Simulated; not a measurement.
Results of r²SCAN+rVV10 (PAW) for wurtzite BeO.

Run with plane-wave cutoff 560 eV, 18×18×8 k mesh (along the axes of the cell as run), Fermi–Dirac smearing 0.01 eV, scalar-relativistic PAW data made under PBE.

Shape and atoms are relaxed at each volume.

The direct gap at Γ against volume; x = 100 ln(V/6.819 Å³). One gap is withheld.

| V (Å³/atom) | x | gap (eV) |
|---|---|---|
| 6.546 | -4.09 | 9.000 |
| 6.682 | -2.03 | 8.764 |
| 6.819 | 0.00 | 8.539 |
| 6.955 | 1.97 | 8.322 |
| 7.091 | 3.91 | ? |

### Question
Fit a straight line to the rows shown, give the volume deformation potential and predict the withheld gap.

### Answer
Means of the 4 rows: x̄ = -1.037, ȳ = 8.6562 eV. Σ(x − x̄)(y − ȳ) = -2.2831 and Σ(x − x̄)² = 20.424, so the slope is -0.1118 eV per unit of x, and dE_g/d ln V = -11.2 eV. At x = 3.91: 8.6562 + (-0.1118) × (3.91 − (-1.037)) = 8.103 eV. The run gives 8.111 eV, 0.008 eV above the line, as the curve bends the same way over all rows.

Measured, for comparison: band gap 11.29 eV (zero-point renormalisation of 699 meV (computed, non-adiabatic AHC, without the lattice-expansion part) added back here; inputs from Miglio et al. (2020), arXiv:2011.12765). Computed (rounded) less measured: band gap -2.75 eV.

Note: the bulk modulus comes from volumes at which shape and atoms were relaxed.

The program is a code for electronic structure.
